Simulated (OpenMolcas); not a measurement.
# mPW1PW91/def2-SVPD run of C2H3F (SMILES C=CF)

Aim: the vertical electron affinity of C2H3F at mPW1PW91/def2-SVPD, from 2 runs. 

The results are computed with OpenMolcas 26.06.

**What was measured.**

NIST CCCBDB quotes, for the gas: dipole moment 1.43 D.

The runs below are set against these values where they give the same quantity.

## Step 1: The system as given

The species is C2H3F (6 atoms), meant as a singlet with charge 0. As SMILES, `C=CF`. The shape is that of a PBE0-D4/def2-TZVP optimisation.

Bond lengths: C1–C2 1.316 Å, C2–F3 1.336 Å, C1–H4 1.082 Å, C1–H5 1.081 Å, C2–H6 1.084 Å. Angles: C1–C2–F3 122.3°, C1–C2–H6 125.7°, F3–C2–H6 112.0°, C2–C1–H4 121.6°, C2–C1–H5 119.2°, H4–C1–H5 119.2°.

## Step 2: A single-point energy at mPW1PW91/def2-SVPD

job.input reads:

```
* C2H3F Kohn-Sham DFT
&GATEWAY
BASLIB = $CurrDir
COORD
6
angstrom
C       -0.536200       0.076400      -0.442800
C        0.490000      -0.016300       0.376600
F        0.966200      -1.192400       0.795500
H       -1.043900      -0.803300      -0.816600
H       -0.880200       1.054100      -0.749700
H        1.046100       0.817400       0.790700
BASIS = def2-SVPD
GROUP = NoSym
&SEWARD
&SCF
KSDFT = HYB_GGA_XC_MPW1PW
PRORBITALS = 0
```

The basis set def2-SVPD is read from a file made from the Basis Set Exchange's data (not shown).

Started as:

```bash
export MOLCAS_MEM=1860
pymolcas job.input > job.log
```

Log:

```text
--- Start Module: gateway ---
[...]
--- Stop Module: gateway /rc=_RC_ALL_IS_WELL_ ---
--- Start Module: seward ---
[...]
      Basis functions           87
--- Stop Module: seward /rc=_RC_ALL_IS_WELL_ ---
[...]
--- Start Module: scf ---
[...]
       Convergence after  11 Iterations
[...]
::    Total KS-DFT energy                            -177.6572527760
[...]
      Total spin, S                                     0.0000000000
[...]
      Total electronic charge=   24.000000
      Total            charge=   -0.000000
[...]
      Dipole Moment (debye):
      Origin of the operator (angstrom)=    0.3676   -0.4532    0.2941
                   X= -4.7492E-01               Y=  1.2567E+00               Z= -4.2038E-01           Total=  1.4077E+00
      Quadrupole Moment (debye*angstrom):
[...]
--- Stop Module: scf /rc=_RC_ALL_IS_WELL_ ---
[...]
```

Run time: 8.4 s. Hardware: 1 thread of Arm Neoverse V1, shared host; peak memory 0.48 GiB.

## Step 3: The doublet anion at the same level

job.inp reads:

```
&GATEWAY
BasLib
$CurrDir
Coord
6
angstrom
C       -0.536200       0.076400      -0.442800
C        0.490000      -0.016300       0.376600
F        0.966200      -1.192400       0.795500
H       -1.043900      -0.803300      -0.816600
H       -0.880200       1.054100      -0.749700
H        1.046100       0.817400       0.790700
Basis
def2-SVPD
Group
NoSym
&SEWARD
&SCF
UHF
Charge
-1
Spin
2
KSDFT
HYB_GGA_XC_MPW1PW
PrOrbitals
0
```

The basis set def2-SVPD is read from a file made from the Basis Set Exchange's data (not shown).

Started as:

```bash
export MOLCAS_MEM=1860
pymolcas job.inp > job.log
```

Log:

```text
--- Start Module: gateway ---
[...]
--- Stop Module: gateway /rc=_RC_ALL_IS_WELL_ ---
--- Start Module: seward ---
[...]
      Basis functions           87
--- Stop Module: seward /rc=_RC_ALL_IS_WELL_ ---
[...]
--- Start Module: scf ---
[...]
       Convergence after  23 Iterations
[...]
::    Total KS-DFT energy                            -177.5775702643
[...]
      Total spin, S                                     0.5001265038
[...]
      Total electronic charge=   25.000000
      Total            charge=   -1.000000
[...]
      Dipole Moment (debye):
      Origin of the operator (angstrom)=    0.3676   -0.4532    0.2941
                   X= -1.4176E-01               Y= -2.8080E+00               Z= -1.7540E-02           Total=  2.8116E+00
      Center of Charge (angstrom)
[...]
--- Stop Module: scf /rc=_RC_ALL_IS_WELL_ ---
[...]
```

Run time: 20 s. Hardware: 1 thread of Arm Neoverse V1, shared host; peak memory 0.48 GiB.

## Step 4: What came out

Level: mPW1PW91/def2-SVPD.

```
                                         quantity          value
                      singlet C2H3F: total energy  -177.65725 Eh
                     singlet C2H3F: dipole moment         1.41 D
                       singlet C2H3F: HOMO energy       -7.85 eV
                       singlet C2H3F: LUMO energy        0.17 eV
                     singlet C2H3F: HOMO–LUMO gap        8.02 eV
                      doublet anion: total energy  -177.57757 Eh
doublet anion: HOMO energy (highest over α and β)        3.33 eV
 doublet anion: LUMO energy (lowest over α and β)        4.72 eV
                              doublet anion: ⟨S²⟩          0.750
vertical electron affinity (to the doublet anion)      -2.168 eV
```

**Reading.** The anion lies 2.17 eV (50 kcal/mol) above the neutral: the electron isn't bound at this level, and such a value depends on the basis. At mPW1PW91/def2-SVPD: Experiment gives 1.43 D for the dipole moment (NIST CCCBDB), so the computed value is 0.02 D (1.6 %) too low. Mulliken charges (doublet anion) run from -1.79 on C2 to +0.68 on H6; in a basis this large or diffuse they mean little. The HOMO (doublet anion) lies at positive energy, 3.33 eV; only total energies tell whether the electron is bound.
